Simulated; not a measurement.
# Al₂NH₅: a spread of methods and bases, part 2 of 2

Gaussian basis; the settings change from run to run.

### Step 7. SVWN5/def2-TZVPD

The input, in.yaml:

```yaml
crystal:
  periodic: [false, false, false]
  atoms:
    - {symbol: Al, position_ang: [-1.142599, 1.021175, -0.500219]}
    - {symbol: N, position_ang: [0.447310, 0.413191, 0.039025]}
    - {symbol: Al, position_ang: [0.944793, -1.248403, 0.463120]}
    - {symbol: H, position_ang: [-2.321139, -0.025100, -0.641702]}
    - {symbol: H, position_ang: [-1.307226, 2.566855, -0.812142]}
    - {symbol: H, position_ang: [1.175065, 1.114920, 0.115352]}
    - {symbol: H, position_ang: [2.442181, -1.509341, 0.913970]}
    - {symbol: H, position_ang: [-0.146187, -2.390397, 0.366797]}
basis:
  gaussian: {orbitals: def2-TZVPD}
hamiltonian: {xc: {name: SVWN5}}
output: {forces: true}
```

Launch:

```
> dft run in.yaml --threads 2 --pin off --events-out ev --progress --plain --max-ram 4352MiB
```

Log:

```text
Functional definition: SVWN5
  name "SVWN5"
  cite "Dirac, Proc. Camb. Phil. Soc. 26, 376 (1930) doi:10.1017/S0305004100016108"
  cite "Slater, Phys. Rev. 81, 385 (1951) doi:10.1103/PhysRev.81.385"
  cite "Vosko, Wilk & Nusair, Can. J. Phys. 58, 1200 (1980) doi:10.1139/p80-159"
  exchange = slater_x
  correlation = vwn5_c
962 factors; their error is unknown
mean field evaluation 1: about -14683.2155 eV, gradient 8.3e1 eV
mean field evaluation 2: about -14615.3873 eV, gradient 1.5e2 eV
mean field evaluation 4: about -14696.7324 eV, gradient 8.0e0 eV
mean field evaluation 8: about -14696.9461 eV, gradient 1.8e-1 eV
mean field evaluation 16: about -14696.9397 eV, gradient 7.8e-5 eV
mean field -14696.93969823 eV, -540.1025719665 hartree, gradient 5.8e-6 eV, S^2 0.000000; 0 other end points of the search recorded, 0 dependent functions left out
the calculation of the forces begins
reference -14696.93975174 eV, -540.1025739328 hartree; 19, 19 occupied and 149, 149 virtual orbitals, 962 factors
Total energy: -14696.93975174 eV, -540.1025739328 hartree
Atom 0 at    -1.142599     1.021175    -0.500219 Å, force     0.123760    -0.078913     0.047577 eV/Å
Atom 1 at     0.447310     0.413191     0.039025 Å, force    -0.367665    -0.354583    -0.038651 eV/Å
Atom 2 at     0.944793    -1.248403     0.463120 Å, force    -0.069532     0.131244    -0.041819 eV/Å
Atom 3 at    -2.321139    -0.025100    -0.641702 Å, force    -0.054501    -0.102487     0.003194 eV/Å
Atom 4 at    -1.307226     2.566855    -0.812142 Å, force     0.019758     0.103198    -0.012617 eV/Å
Atom 5 at     1.175065     1.114920     0.115352 Å, force     0.349575     0.337061     0.036592 eV/Å
Atom 6 at     2.442181    -1.509341     0.913970 Å, force     0.101758     0.014018     0.025454 eV/Å
Atom 7 at    -0.146187    -2.390397     0.366797 Å, force    -0.103151    -0.049539    -0.019729 eV/Å
Dipole moment:     0.136481     0.131618     0.014363 e Å
```

Run time: 1.5 s. Hardware: 2 threads of Intel Xeon at 2.80GHz, shared host; peak memory 0.35 GiB.

Largest force 0.512 eV/Å, dipole 0.91 D.

### Step 8. B3LYP5/def2-mTZVP

Set apart from the defaults: multiplicity 3, density fitting with def2-universal-jkfit.

in.yaml: that of step 7 with these lines changed.

```diff
@@ -12,4 +12,5 @@
 basis:
-  gaussian: {orbitals: def2-TZVPD}
-hamiltonian: {xc: {name: SVWN5}}
+  gaussian: {orbitals: def2-mTZVP, fitting: {mean_field: def2-universal-jkfit}}
+magnetization: {spin_polarized: true, initial_magnetization: 2}
+hamiltonian: {xc: {name: B3LYP5}}
 output: {forces: true}
```

Launched as before.

Log:

```text
Functional definition: B3LYP5
  name "B3LYP5"
  cite "Stephens, Devlin, Chabalowski & Frisch, J. Phys. Chem. 98, 11623 (1994) doi:10.1021/j100096a001"
  cite "Becke, Phys. Rev. A 38, 3098 (1988) doi:10.1103/PhysRevA.38.3098"
  cite "Lee, Yang & Parr, Phys. Rev. B 37, 785 (1988) doi:10.1103/PhysRevB.37.785"
  cite "Vosko, Wilk & Nusair, Can. J. Phys. 58, 1200 (1980) doi:10.1139/p80-159"
  parameter a0 = 0.2
  parameter ax = 0.72
  parameter ac = 0.81
  exchange = (1 - a0 - ax)*slater_x + ax*b88_x + a0*exact_x
  correlation = (1 - ac)*vwn5_c + ac*lyp_c
423 factors; integrals over basis functions are off by at most 7.3e-1 eV
mean field evaluation 1: about -14747.0638 eV, gradient 5.4e1 eV
mean field evaluation 2: about -14694.0495 eV, gradient 9.7e1 eV
mean field evaluation 4: about -14756.7069 eV, gradient 1.9e1 eV
mean field evaluation 8: about -14759.0628 eV, gradient 3.6e-1 eV
mean field evaluation 16: about -14759.0637 eV, gradient 1.5e-3 eV
mean field evaluation 32: about -14759.0637 eV, gradient 1.1e-5 eV
mean field evaluation 64: about -14758.1809 eV, gradient 3.2e0 eV
mean field evaluation 96: about -14759.1397 eV, gradient 3.0e-6 eV
mean field evaluation 128: about -14758.2697 eV, gradient 7.6e0 eV
mean field evaluation 160: about -14758.6617 eV, gradient 3.2e0 eV
mean field -14759.14212415 eV, -542.3884689565 hartree, gradient 2.1e-6 eV, S^2 2.006619; 20 other end points of the search recorded, 0 dependent functions left out
the calculation of the forces begins
reference -14759.14241317 eV, -542.3884795779 hartree; 20, 18 occupied and 58, 60 virtual orbitals, 423 factors
Total energy: -14759.14241317 eV, -542.3884795779 hartree
Atom 0 at    -1.142599     1.021175    -0.500219 Å, force    -1.829102     0.796378    -0.823968 eV/Å
Atom 1 at     0.447310     0.413191     0.039025 Å, force     0.503816     1.289425    -0.400321 eV/Å
Atom 2 at     0.944793    -1.248403     0.463120 Å, force     0.701258    -2.138194     0.620226 eV/Å
Atom 3 at    -2.321139    -0.025100    -0.641702 Å, force     0.179561    -0.013551     0.017217 eV/Å
Atom 4 at    -1.307226     2.566855    -0.812142 Å, force     0.151752    -0.060573     0.121547 eV/Å
Atom 5 at     1.175065     1.114920     0.115352 Å, force     0.167716     0.332946     0.382706 eV/Å
Atom 6 at     2.442181    -1.509341     0.913970 Å, force     0.357089    -0.048685    -0.118092 eV/Å
Atom 7 at    -0.146187    -2.390397     0.366797 Å, force    -0.232090    -0.157745     0.200685 eV/Å
Dipole moment:     0.091459     0.525376    -0.061254 e Å
```

Wall time 18 s (2 threads of Intel Xeon at 2.80GHz, shared host); peak memory 0.35 GiB.

Largest force 2.334 eV/Å, dipole 2.58 D, ⟨S²⟩ 2.007.

### Step 9. r2SCAN50/def2-mTZVP

This run has atoms shaken by 0.08 Å, density fitting with cc-pVTZ-jkfit, a point charge of 1.00 e beside it, D4 dispersion, the search for lower states set to full.

The input, in.yaml:

```yaml
crystal:
  periodic: [false, false, false]
  atoms:
    - {symbol: Al, position_ang: [-1.094665, 1.118484, -0.558911]}
    - {symbol: N, position_ang: [0.542978, 0.404845, -0.023084]}
    - {symbol: Al, position_ang: [0.818998, -1.219047, 0.439094]}
    - {symbol: H, position_ang: [-2.227677, -0.011483, -0.558778]}
    - {symbol: H, position_ang: [-1.311437, 2.694098, -0.675184]}
    - {symbol: H, position_ang: [1.311076, 1.032089, 0.052367]}
    - {symbol: H, position_ang: [2.335748, -1.588555, 1.003468]}
    - {symbol: H, position_ang: [-0.132351, -2.366860, 0.433085]}
basis:
  gaussian: {orbitals: def2-mTZVP, fitting: {mean_field: cc-pVTZ-jkfit}, point_charges: [{charge: 1.00, position_ang: [5.360, 0.052, 0.600]}]}
hamiltonian: {xc: {name: r2SCAN50}, dispersion: d4}
scf: {lower_state_search: full}
```

Same command.

Log:

```text
Functional definition: r2SCAN50
  name "r2SCAN50"
  cite "Bursch, Neugebauer, Ehlert & Grimme, J. Chem. Phys. 156, 134105 (2022) doi:10.1063/5.0086040"
  cite "Furness, Kaplan, Ning, Perdew & Sun, J. Phys. Chem. Lett. 11, 8208 (2020) doi:10.1021/acs.jpclett.0c02405"
  cite "Furness, Kaplan, Ning, Perdew & Sun, J. Phys. Chem. Lett. 11, 9248 (2020) doi:10.1021/acs.jpclett.0c03077"
  parent r2scan
  parameter a = 0.5
  parameter k0 = 0.174
  parameter k1 = 0.065
  parameter a1 = 4.9479
  exchange = (1 - a)*r2scan_x(k0 = k0, k1 = k1, a1 = a1) + a*exact_x
  correlation = r2scan_c
471 factors; integrals over basis functions are off by at most 2.6e-1 eV
mean field evaluation 1: about -14757.5367 eV, gradient 5.6e1 eV
mean field evaluation 2: about -14757.5377 eV, gradient 5.6e1 eV
mean field evaluation 4: about -14763.5574 eV, gradient 5.5e0 eV
mean field evaluation 8: about -14763.6371 eV, gradient 2.4e-2 eV
mean field -14763.63706307 eV, -542.5536549153 hartree, gradient 4.1e-5 eV, S^2 0.000000; 0 other end points of the search recorded, 0 dependent functions left out
reference -14763.63707250 eV, -542.5536552616 hartree; 19, 19 occupied and 59, 59 virtual orbitals, 471 factors
Total energy: -14763.68085637 eV, -542.5552642891 hartree
```

Run time: 1.4 s. Hardware: 2 threads of Intel Xeon at 2.80GHz, shared host; peak memory 0.35 GiB.

### Step 10. PBE-QIDH/6-31++G**

This run has unrestricted orbitals, atoms shaken by 0.08 Å.

The input, in.yaml:

```yaml
crystal:
  periodic: [false, false, false]
  atoms:
    - {symbol: Al, position_ang: [-1.207669, 0.968779, -0.495476]}
    - {symbol: N, position_ang: [0.588240, 0.468343, -0.057978]}
    - {symbol: Al, position_ang: [0.975162, -1.225484, 0.573631]}
    - {symbol: H, position_ang: [-2.298259, -0.058120, -0.831774]}
    - {symbol: H, position_ang: [-1.315229, 2.568264, -0.809151]}
    - {symbol: H, position_ang: [1.239093, 1.079540, 0.156982]}
    - {symbol: H, position_ang: [2.401165, -1.534237, 0.923114]}
    - {symbol: H, position_ang: [-0.310828, -2.320453, 0.396082]}
basis:
  gaussian: {orbitals: "6-31++G**"}
magnetization: {spin_polarized: true, initial_magnetization: 0}
hamiltonian: {xc: {name: PBE-QIDH}}
output: {forces: true}
```

Same command.

Log:

```text
Functional definition: PBE-QIDH
  name "PBE-QIDH"
  cite "Brémond, Sancho-García, Pérez-Jiménez & Adamo, J. Chem. Phys. 141, 031101 (2014) doi:10.1063/1.4890314"
  cite "Perdew, Burke & Ernzerhof, Phys. Rev. Lett. 77, 3865 (1996) doi:10.1103/PhysRevLett.77.3865"
  parameter a = 3^(-1/3)
  parameter c = 1/3
  exchange = (1 - a)*pbe_x + a*exact_x
  correlation = (1 - c)*pbe_c + c*(mp2_os + mp2_ss)
818 factors; integrals over basis functions are off by at most 1.5e-3 eV
mean field evaluation 1: about -14741.5293 eV, gradient 3.9e1 eV
mean field evaluation 2: about -14741.5506 eV, gradient 3.9e1 eV
mean field evaluation 4: about -14747.9178 eV, gradient 3.2e0 eV
mean field evaluation 8: about -14747.9861 eV, gradient 6.2e-2 eV
mean field evaluation 16: about -14747.9862 eV, gradient 3.2e-5 eV
mean field -14747.98617868 eV, -541.9784955224 hartree, gradient 6.5e-6 eV, S^2 0.000000; 0 other end points of the search recorded, 0 dependent functions left out
11 core orbitals not correlated: weight in the atoms' cores, before any rotation towards them, 1.000 or more for the frozen orbitals, at most 0.000 for the correlated occupied ones
reference -14747.98620568 eV, -541.9784965147 hartree; 8, 8 occupied and 76, 76 virtual orbitals, 818 factors
second order -9.53315426 eV of doubles, -0.00000000 eV of singles
the calculation of the forces begins
Total energy: -14751.16392377 eV, -542.0952755005 hartree
Atom 0 at    -1.207669     0.968779    -0.495476 Å, force     2.672905     1.033695    -0.080113 eV/Å
Atom 1 at     0.588240     0.468343    -0.057978 Å, force    -5.929531    -5.021545    -0.786487 eV/Å
Atom 2 at     0.975162    -1.225484     0.573631 Å, force    -2.342062     0.349961    -1.370777 eV/Å
Atom 3 at    -2.298259    -0.058120    -0.831774 Å, force    -0.360764    -0.453998     0.088579 eV/Å
Atom 4 at    -1.315229     2.568264    -0.809151 Å, force    -0.195975    -0.654313     0.256433 eV/Å
Atom 5 at     1.239093     1.079540     0.156982 Å, force     3.963615     4.308171     1.073755 eV/Å
Atom 6 at     2.401165    -1.534237     0.923114 Å, force     1.128692    -0.355676     0.511518 eV/Å
Atom 7 at    -0.310828    -2.320453     0.396082 Å, force     1.063120     0.793704     0.307092 eV/Å
Dipole moment:     0.027070     0.033651     0.245169 e Å
```

Run time: 6 s. Hardware: 2 threads of Intel Xeon at 2.80GHz, shared host; peak memory 0.35 GiB.

Largest force 7.810 eV/Å, dipole 1.20 D, ⟨S²⟩ 0.000.

### Step 11. The runs in one table

```
              level  charge  multiplicity              geometry  functions  energy (eV)   time
   revPBE/def2-TZVP       0             1                shaken        135   -14762.312  1.2 s
     MP2/cc-pVTZ-DK       0             1                scaled        168   -14762.552    2 s
  LC-wPBE/def2-TZVP      -1             2                scaled        135   -14761.200   16 s
  wB97X/aug-cc-pVTZ       0             1               relaxed        261   -14789.130  9.5 s
      B97/6-31++G**       0             1               relaxed         95   -14763.391  2.3 s
   SVWN5/def2-TZVPD       0             1               relaxed        168   -14696.940  1.5 s
  B3LYP5/def2-mTZVP       0             3               relaxed         78   -14759.142   18 s
r2SCAN50/def2-mTZVP       0             1  shaken, point charge         78   -14763.681  1.4 s
 PBE-QIDH/6-31++G**       0             1                shaken         95   -14751.164    6 s
```

### Step 12. Summary of results

The summary covers parts 1 to 2.

| quantity | value |
| --- | --- |
| runs | 9 |
| quickest | revPBE/def2-TZVP, 1.2 s |
| slowest | B3LYP5/def2-mTZVP, 18 s |
| spread of total energies, same state and geometry | 92.2 eV |

In words: B3LYP5/def2-mTZVP took 14 times as long as revPBE/def2-TZVP. The jobs differ in tasks and options as well as level. Total energies at one charge and spin differ by 92 eV between levels, so only differences within one level mean anything. Some of these runs are scalar-relativistic and others not, which shifts the totals of all-electron atoms past neon by eV; core potentials, where a basis has them, take the core out of the total altogether. At the PBE0-D4/def2-TZVP geometry and in the same state, runs without warnings or point charges leave forces up to 0.51 eV/Å (SVWN5/def2-TZVPD), against 7.8 eV/Å where the atoms were moved.
